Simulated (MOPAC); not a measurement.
This structure of CH3C(O)NH3+ is a saddle point at PM6, with one imaginary frequency (26.93i cm⁻¹), although the log prints "SYSTEM IS A GROUND STATE". The thermochemistry counts that mode as real, despite the footnote on frequencies below zero, so the partition function, heat capacity and entropy are not those of a minimum.

MOPAC input (PM6):

```
PM6 FORCE THERMO(298,298) PRECISE LET CHARGE=1 GEO-OK AUX(PRECISION=9) THREADS=1
C2H6NO

O     0.48195233 1    1.31831818 1    0.17422721 1
C    -0.06167230 1    0.28146011 1    0.04142087 1
N     1.00626594 1   -0.91051986 1   -0.14390890 1
C    -1.43316698 1   -0.21554344 1    0.00620234 1
H     0.90335044 1   -1.65210186 1    0.57170470 1
H    -2.16303278 1    0.63406807 1   -0.02655884 1
H    -1.69261199 1   -0.84502050 1   -0.86797945 1
H    -1.72729485 1   -0.79458648 1    0.90854043 1
H     1.97678743 1   -0.53767639 1   -0.06760268 1
H     0.92779520 1   -1.37133224 1   -1.06841893 1
```

Output:

```
 *******************************************************************************
 **                                                                           **
 **                              MOPAC v23.2.5                                **
 **                                                                           **
 *******************************************************************************
 ** MOPAC's Digital Object Identifier: https://doi.org/10.5281/zenodo.6511958 **
 **                                                                           **
 ** Please cite the open-source release paper for use of this MOPAC version:  **
 ** J. E. Moussa and J. J. P. Stewart (2026)                                  **
 ** MOPAC: An open-source semiempirical molecular orbital program             **
 ** J. Open Source Softw., 11(119), 8025, https://doi.org/10.21105/joss.08025 **
 *******************************************************************************

                              PM6 CALCULATION RESULTS

 *******************************************************************************
 *  PM6        - The PM6 Hamiltonian to be used
 *  GEO-OK     - OVERRIDE INTERATOMIC DISTANCE AND OTHER SAFETY CHECKS
 *
 *
 *
 *                 CHARGE ON SYSTEM = +1
 *
 *
 *
 *  LET        - OVERRIDE SOME SAFETY CHECKS
 *  PRECISE    - TIGHTER CRITERIA TO BE USED
 *  FORCE      - FORCE CALCULATION SPECIFIED
 *  AUX        - OUTPUT AUXILIARY INFORMATION
 *  THERMO     - THERMODYNAMIC QUANTITIES TO BE CALCULATED
 *******************************************************************************
PM6 FORCE THERMO(298,298) PRECISE LET CHARGE=1 GEO-OK AUX(PRECISION=9) THREADS=1
 C2H6NO

   ATOM   CHEMICAL          X               Y               Z
  NUMBER   SYMBOL      (ANGSTROMS)     (ANGSTROMS)     (ANGSTROMS)

     1       O          0.48195233  *   1.31831818  *   0.17422721  *
     2       C         -0.06167230  *   0.28146011  *   0.04142087  *
     3       N          1.00626594  *  -0.91051986  *  -0.14390890  *
     4       C         -1.43316698  *  -0.21554344  *   0.00620234  *
     5       H          0.90335044  *  -1.65210186  *   0.57170470  *
     6       H         -2.16303278  *   0.63406807  *  -0.02655884  *
     7       H         -1.69261199  *  -0.84502050  *  -0.86797945  *
     8       H         -1.72729485  *  -0.79458648  *   0.90854043  *
     9       H          1.97678743  *  -0.53767639  *  -0.06760268  *
    10       H          0.92779520  *  -1.37133224  *  -1.06841893  *

          CARTESIAN COORDINATES

    NO.       ATOM           X           Y           Z

     1         O          0.4820      1.3183      0.1742
     2         C         -0.0617      0.2815      0.0414
     3         N          1.0063     -0.9105     -0.1439
     4         C         -1.4332     -0.2155      0.0062
     5         H          0.9034     -1.6521      0.5717
     6         H         -2.1630      0.6341     -0.0266
     7         H         -1.6926     -0.8450     -0.8680
     8         H         -1.7273     -0.7946      0.9085
[...]

 VIBRATION         20   20A           ATOM PAIR      ENERGY CONTRIBUTION    RADIAL
 FREQUENCY          2633.66         C  4 -- H  7         +52.8% ( 75.1%)     98.4%
 TRANSITION DIPOLE   1.1094         C  4 -- H  8         +41.6% ( 66.7%)     96.3%
 TRAVEL (Ang.)       0.2329         C  4 -- H  6          +3.5% ( 19.3%)     42.3%
 REDUCED MASS        0.4721         C  2 -- C  4          +0.9% (  9.7%)      0.1%
 EFFECTIVE MASS      1.4608
 FORCE CONSTANT      1.9294

 VIBRATION         21   21A           ATOM PAIR      ENERGY CONTRIBUTION    RADIAL
 FREQUENCY          2664.75         N  3 -- H  9         +81.8% ( 92.6%)     99.8%
 TRANSITION DIPOLE   1.2414         N  3 -- H 10          +9.8% ( 32.1%)     78.2%
 TRAVEL (Ang.)       0.1895         N  3 -- H  5          +7.3% ( 27.6%)     71.5%
 REDUCED MASS        0.7048         C  2 -- N  3          +0.9% (  9.4%)      0.2%
 EFFECTIVE MASS      1.4788
 FORCE CONSTANT      2.9488

 VIBRATION         22   22A           ATOM PAIR      ENERGY CONTRIBUTION    RADIAL
 FREQUENCY          2682.61         N  3 -- H  5         +49.5% ( 72.1%)     97.7%
 TRANSITION DIPOLE   1.3891         N  3 -- H 10         +47.8% ( 70.9%)     97.3%
 TRAVEL (Ang.)       0.2252         N  3 -- H  9          +0.8% (  9.2%)      3.1%
 REDUCED MASS        0.4957         C  2 -- N  3          +0.8% (  9.0%)      0.0%
 EFFECTIVE MASS      1.4786
 FORCE CONSTANT      2.1019

 VIBRATION         23   23A           ATOM PAIR      ENERGY CONTRIBUTION    RADIAL
 FREQUENCY          2732.85         N  3 -- H  5         +36.8% ( 58.9%)     98.4%
 TRANSITION DIPOLE   1.0265         N  3 -- H 10         +35.5% ( 57.9%)     98.2%
 TRAVEL (Ang.)       0.2989         N  3 -- H  9         +12.9% ( 34.9%)     90.4%
 REDUCED MASS        0.2762         C  4 -- H  7          +5.8% ( 23.3%)     97.0%
 EFFECTIVE MASS      1.1370
 FORCE CONSTANT      1.2155

 VIBRATION         24   24A           ATOM PAIR      ENERGY CONTRIBUTION    RADIAL
 FREQUENCY          2753.95         C  4 -- H  7         +34.4% ( 56.2%)     96.5%
 TRANSITION DIPOLE   0.9630         C  4 -- H  8         +28.4% ( 51.1%)     95.2%
 TRAVEL (Ang.)       0.3127         C  4 -- H  6         +21.6% ( 44.6%)     92.9%
 REDUCED MASS        0.2504         N  3 -- H 10          +6.5% ( 24.5%)     98.1%
 EFFECTIVE MASS      1.1812
 FORCE CONSTANT      1.1190

      SYMMETRY NUMBER FOR POINT-GROUP C1  =  1

          SYSTEM IS A GROUND STATE

 C2H6NO

          MOLECULE IS NOT LINEAR

          THERE ARE 24 GENUINE VIBRATIONS IN THIS SYSTEM
          THIS THERMODYNAMICS CALCULATION IS LIMITED TO
          MOLECULES WHICH HAVE NO INTERNAL ROTATIONS

                    CALCULATED THERMODYNAMIC PROPERTIES
                                          *
   TEMP. (K)   PARTITION FUNCTION   H.O.F.    ENTHALPY  HEAT CAPACITY ENTROPY
                                   KCAL/MOL   CAL/MOLE    CAL/K/MOL  CAL/K/MOL

 298.00  VIB.     0.3372D+02                  1751.6666    11.5095    12.8694
         ROT.     0.4434D+05                   888.2803     2.9808    24.2433
         INT.     0.1495D+07                  2639.9469    14.4903    37.1127
         TRA.     0.4502D+27                  1480.4672     4.9680    38.1968
         TOT.                      111.344    4120.4140    19.4583    75.3095

   *: NOTE: HEATS OF FORMATION ARE RELATIVE TO THE
            ELEMENTS IN THEIR STANDARD STATE AT 298K
              (=  Standard Enthalpy of Formation).

            Hvib:  Zero-point energy is not included.
                   frequencies of less than zero cm-1 are not included.
            Hrot = (3/2)RT
            Htra = (3/2)RT + pV = (5/2)RT

            Heat capacity is Cp, not Cv

          For more information, see: HTTP://OpenMOPAC.net/Manual/thermochemistry.html

           FORCE CONSTANT IN CARTESIAN COORDINATES (Millidynes/A)

    ATOM   CHEMICAL       X               Y               Z
   NUMBER   SYMBOL  FORCE CONSTANT  FORCE CONSTANT  FORCE CONSTANT

      1       O       15.397987        1.047116        0.355065
      2       C       17.376467        5.190043        2.962215
      3       N        7.243845        6.175123        6.539592
      4       C        7.125093        6.508265        5.932091
      5       H        1.955029        0.896313        2.808820
      6       H        1.024597        3.482195        0.536491
      7       H        2.263917        0.626853        2.203319
      8       H        1.393422        0.559909        3.075803
      9       H        2.575421        2.266905        0.796441
     10       H        1.690332        0.922940        3.040000

 **********************
 *                    *
 * JOB ENDED NORMALLY *
 *                    *
 **********************

 == MOPAC DONE ==
```

The dipole moment of an ion depends on the origin.
